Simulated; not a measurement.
# CH₄Si+ (doublet): correlated methods under varied settings

Aim: run CH₄Si+ (doublet) at one geometry under a spread of methods and options, and see what each costs and gives.

Method: the settings change from run to run; program: unnamed code, Gaussian basis.

23 further runs of the same task are left out: 10 that didn't finish, 13 set aside as unsound or not needed.

### Step 1. The system

The geometry is a PBE0/def2-TZVP stationary point (not a proven minimum) of the parent state, kept for this charge and spin.

6 atoms, charge 1, spin multiplicity 2.

Atoms are counted from 1 here; the program's logs count them from 0.

Bond lengths: Si1–C2 1.808 Å, Si1–H3 1.490 Å, Si1–H4 1.488 Å, Si1–H5 1.488 Å, C2–H6 1.078 Å. Angles: C2–Si1–H3 110.7°, C2–Si1–H4 110.1°, C2–Si1–H5 110.1°, H3–Si1–H4 108.7°, H3–Si1–H5 108.7°, H4–Si1–H5 108.5°, Si1–C2–H6 159.0°.

### Step 2. HF/6-31G*

Contents of in.yaml:

```yaml
crystal:
  periodic: [false, false, false]
  atoms:
    - {symbol: Si, position_ang: [0.000000, 0.015493, 0.520743]}
    - {symbol: C, position_ang: [0.000000, -0.067882, -1.284914]}
    - {symbol: H, position_ang: [0.000009, 1.432439, 0.982077]}
    - {symbol: H, position_ang: [1.207154, -0.663745, 1.063509]}
    - {symbol: H, position_ang: [-1.207163, -0.663730, 1.063509]}
    - {symbol: H, position_ang: [0.000002, 0.272219, -2.308057]}
basis:
  gaussian: {orbitals: "6-31G*"}
total_charge: 1
magnetization: {spin_polarized: false, initial_magnetization: 1}
hamiltonian: {xc: hf}
output: {forces: true, orbitals: {seedname: orbitals}}
```

The run is started by

```console
$ dft run in.yaml --threads 1 --pin off --events-out ev --progress --plain --max-ram 2393MiB
```

Output:

```text
Functional definition: HF
  name "HF"
  cite "Fock, Z. Phys. 61, 126 (1930) doi:10.1007/BF01340294"
  parent pbe
  exchange = exact_x
  correlation = 0
437 factors; integrals over basis functions are off by at most 7.7e-4 eV
mean field evaluation 1: about -8942.2422 eV, gradient 1.3e1 eV
mean field evaluation 2: about -8942.2721 eV, gradient 1.3e1 eV
mean field evaluation 4: about -8943.5118 eV, gradient 1.3e0 eV
mean field evaluation 8: about -8943.5271 eV, gradient 5.6e-2 eV
mean field evaluation 16: about -8943.5271 eV, gradient 5.6e-6 eV
mean field evaluation 32: about -8943.3016 eV, gradient 1.6e0 eV
mean field evaluation 64: about -8943.5189 eV, gradient 1.4e0 eV
mean field -8943.52712674 eV, -328.6685597672 hartree, gradient 5.6e-6 eV, S^2 0.750000; 3 other end points of the search recorded, 0 dependent functions left out
the calculation of the forces begins
reference -8943.52712674 eV, -328.6685597672 hartree; 12, 11 occupied and 30, 31 virtual orbitals, 437 factors
Total energy: -8943.52712674 eV, -328.6685597672 hartree
Atom 0 at     0.000000     0.015493     0.520743 Å, force     0.000004     0.712701     4.907159 eV/Å
Atom 1 at     0.000000    -0.067882    -1.284914 Å, force    -0.000002    -0.357236    -2.540800 eV/Å
Atom 2 at     0.000009     1.432439     0.982077 Å, force    -0.000002    -0.390305    -0.663124 eV/Å
Atom 3 at     1.207154    -0.663745     1.063509 Å, force    -0.155294     0.010658    -0.856520 eV/Å
Atom 4 at    -1.207163    -0.663730     1.063509 Å, force     0.155294     0.010656    -0.856520 eV/Å
Atom 5 at     0.000002     0.272219    -2.308057 Å, force     0.000000     0.013525     0.009805 eV/Å
Dipole moment:     0.000000     0.010142    -0.849453 e Å
```

Run time: 0.6 s. Hardware: 1 thread of Arm Neoverse V1, shared host.

### Step 3. MP2 on UHF/6-31G*

in.yaml, as its differences from that of step 2:

```diff
@@ -10,6 +10,6 @@
 basis:
-  gaussian: {orbitals: "6-31G*"}
+  gaussian: {orbitals: "6-31G*", point_charges: [{charge: -1.00, position_ang: [3.930, 0.881, 0.117]}]}
 total_charge: 1
-magnetization: {spin_polarized: false, initial_magnetization: 1}
-hamiltonian: {xc: hf}
-output: {forces: true, orbitals: {seedname: orbitals}}
+magnetization: {spin_polarized: true, initial_magnetization: 1}
+correlation: {method: mp2, electrons: outside_noble_gas}
+scf: {lower_state_search: off}
```

The command is unchanged.

Output, shortened:

```text
Functional definition: HF
  name "HF"
  cite "Fock, Z. Phys. 61, 126 (1930) doi:10.1007/BF01340294"
  parent pbe
[...]
437 factors; integrals over basis functions are off by at most 7.7e-4 eV
[...]
mean field -8947.11644673 eV, -328.8004648441 hartree, gradient 2.4e-6 eV, S^2 0.760698; 0 other end points of the search recorded, 0 dependent functions left out
6 core orbitals not correlated: weight in the atoms' cores, before any rotation towards them, 1.000 or more for the frozen orbitals, at most 0.000 for the correlated occupied ones
reference -8947.11644673 eV, -328.8004648441 hartree; 6, 5 occupied and 30, 31 virtual orbitals, 437 factors
second order -4.06297207 eV of doubles, -0.00000000 eV of singles
Total energy: -8951.17941880 eV, -328.9497763137 hartree
Checks for a lower state left out: stability, starts, cluster_reference, orbital_swaps, neighbouring_geometries, increment
```

Wall time 0.27 s (1 thread of Arm Neoverse V1, shared host).

From the report: ⟨S²⟩ of the determinant 0.761 (pure doublet: 0.75).

### Step 4. BCCD/cc-pVDZ

in.yaml, as its differences from that of step 3:

```diff
@@ -10,6 +10,6 @@
 basis:
-  gaussian: {orbitals: "6-31G*", point_charges: [{charge: -1.00, position_ang: [3.930, 0.881, 0.117]}]}
+  gaussian: {orbitals: cc-pVDZ}
 total_charge: 1
-magnetization: {spin_polarized: true, initial_magnetization: 1}
-correlation: {method: mp2, electrons: outside_noble_gas}
-scf: {lower_state_search: off}
+magnetization: {spin_polarized: false, initial_magnetization: 1}
+hamiltonian: {xc: {name: PBE}}
+correlation: {method: bccd, electrons: valence}
```

The command is unchanged.

Output, shortened:

```text
Functional definition: PBE
  name "PBE"
  cite "Perdew, Burke & Ernzerhof, Phys. Rev. Lett. 77, 3865 (1996) doi:10.1103/PhysRevLett.77.3865"
  parent pbe
[...]
488 factors; integrals over basis functions are off by at most 9.7e-4 eV
[...]
mean field -8960.49233575 eV, -329.2920196990 hartree, gradient 1.6e-6 eV, S^2 0.750000; 6 other end points of the search recorded, 0 dependent functions left out
[...]
6 core orbitals not correlated: weight in the atoms' cores, before any rotation towards them, 1.000 or more for the frozen orbitals, at most 0.000 for the correlated occupied ones
reference -8942.92637110 eV, -328.6464824047 hartree; 6, 5 occupied and 40, 41 virtual orbitals, 488 factors
second order -5.70717338 eV of doubles, -0.75317560 eV of singles
cycle   1  -6.73107938 eV  change   -3.1e-1 eV  update   1.3e-1
[...]
cycle  14  -7.15077059 eV  change   -2.8e-6 eV  update   3.6e-6
Total energy: -8950.07714169 eV, -328.9092683769 hartree
```

Wall time 9 s (1 thread of Arm Neoverse V1, shared host).

From the report: correlation -7.1508 eV; largest double amplitude 0.06.

### Step 5. MP2 on ROHF/cc-pVDZ

in.yaml, as its differences from that of step 4:

```diff
@@ -13,3 +13,3 @@
 magnetization: {spin_polarized: false, initial_magnetization: 1}
-hamiltonian: {xc: {name: PBE}}
-correlation: {method: bccd, electrons: valence}
+correlation: {method: mp2, electrons: all}
+output: {forces: true}
```

Launched as before.

Output, shortened:

```text
Functional definition: HF
  name "HF"
  cite "Fock, Z. Phys. 61, 126 (1930) doi:10.1007/BF01340294"
  parent pbe
[...]
488 factors; integrals over basis functions are off by at most 9.7e-4 eV
[...]
mean field -8944.03351192 eV, -328.6871690792 hartree, gradient 1.6e-6 eV, S^2 0.750000; 6 other end points of the search recorded, 0 dependent functions left out
[...]
reference -8944.03351192 eV, -328.6871690792 hartree; 12, 11 occupied and 40, 41 virtual orbitals, 488 factors
second order -5.07903767 eV of doubles, -0.07165008 eV of singles
[...]
Total energy: -8949.18419967 eV, -328.8764533628 hartree
Atom 0 at     0.000000     0.015493     0.520743 Å, force     0.000004     0.761338     3.531549 eV/Å
Atom 1 at     0.000000    -0.067882    -1.284914 Å, force    -0.000003    -0.473495    -1.019001 eV/Å
Atom 2 at     0.000009     1.432439     0.982077 Å, force    -0.000000    -0.036578    -0.466035 eV/Å
Atom 3 at     1.207154    -0.663745     1.063509 Å, force     0.160213    -0.226668    -0.598964 eV/Å
Atom 4 at    -1.207163    -0.663730     1.063509 Å, force    -0.160215    -0.226666    -0.598964 eV/Å
Atom 5 at     0.000002     0.272219    -2.308057 Å, force     0.000001     0.202069    -0.848585 eV/Å
Dipole moment:     0.000000     0.009199    -0.668207 e Å
```

It took 2.1 s on 1 thread of Arm Neoverse V1, shared host.

### Step 6. BCCD/cc-pVDZ

in.yaml, as its differences from that of step 5:

```diff
@@ -13,3 +13,4 @@
 magnetization: {spin_polarized: false, initial_magnetization: 1}
-correlation: {method: mp2, electrons: all}
+hamiltonian: {xc: {name: PBE}}
+correlation: {method: bccd, electrons: outside_noble_gas}
 output: {forces: true}
```

Same command.

Output, shortened:

```text
Functional definition: PBE
  name "PBE"
  cite "Perdew, Burke & Ernzerhof, Phys. Rev. Lett. 77, 3865 (1996) doi:10.1103/PhysRevLett.77.3865"
  parent pbe
[...]
488 factors; integrals over basis functions are off by at most 9.7e-4 eV
[...]
mean field -8960.49233575 eV, -329.2920196990 hartree, gradient 1.6e-6 eV, S^2 0.750000; 6 other end points of the search recorded, 0 dependent functions left out
[...]
6 core orbitals not correlated: weight in the atoms' cores, before any rotation towards them, 1.000 or more for the frozen orbitals, at most 0.000 for the correlated occupied ones
reference -8942.92637110 eV, -328.6464824047 hartree; 6, 5 occupied and 40, 41 virtual orbitals, 488 factors
second order -5.70717338 eV of doubles, -0.75317560 eV of singles
cycle   1  -6.73107935 eV  change   -3.1e-1 eV  update   1.3e-1
[...]
cycle  20  -7.15076992 eV  change   -8.5e-9 eV  update   4.4e-8
[...]
Total energy: -8950.07714102 eV, -328.9092683523 hartree
Atom 0 at     0.000000     0.015493     0.520743 Å, force     0.000004     0.768393     3.341424 eV/Å
Atom 1 at     0.000000    -0.067882    -1.284914 Å, force    -0.000003    -0.556972    -0.905528 eV/Å
Atom 2 at     0.000009     1.432439     0.982077 Å, force     0.000000     0.060240    -0.399014 eV/Å
Atom 3 at     1.207154    -0.663745     1.063509 Å, force     0.234835    -0.274017    -0.516608 eV/Å
Atom 4 at    -1.207163    -0.663730     1.063509 Å, force    -0.234838    -0.274014    -0.516608 eV/Å
Atom 5 at     0.000002     0.272219    -2.308057 Å, force     0.000002     0.276370    -1.003666 eV/Å
Dipole moment:     0.000000     0.008468    -0.629272 e Å
```

Wall time 16 s (1 thread of Arm Neoverse V1, shared host).

From the report: correlation -7.1508 eV; largest double amplitude 0.06.

### Step 7. All runs side by side

Where basis and cores are those of an earlier UCCSDT(Q)/cc-pVDZ run (-8950.4213 eV), and the state is the same kind, the miss against it is given.

```csv
level,correlated,functions,energy (eV),from UCCSDT(Q) (meV),time
HF/6-31G*,,42,-8943.5271,,0.6 s
MP2 on UHF/6-31G* (beside a point charge),outside noble gas,42,-8951.1794,,0.27 s
BCCD/cc-pVDZ (on PBE orbitals),valence,52,-8950.0771,344.2,9 s
MP2 on ROHF/cc-pVDZ,all,52,-8949.1842,,2.1 s
BCCD/cc-pVDZ (on PBE orbitals),outside noble gas,52,-8950.0771,344.2,16 s
```

### Step 8. What came out

```
quantity                                              value
    runs                                                  5
quickest  MP2 on UHF/6-31G* (beside a point charge), 0.27 s
 slowest               BCCD/cc-pVDZ (on PBE orbitals), 16 s
```

In words: Total energies in different bases, with other cores or another treatment of relativity can't be set against each other. BCCD/cc-pVDZ (on PBE orbitals) took 59 times as long as MP2 on UHF/6-31G* (beside a point charge); the jobs differ in more than the method. Among the correlated runs with a miss given, it spans +344 to +344 meV. Cores frozen from Kohn-Sham orbitals shift the total energy.
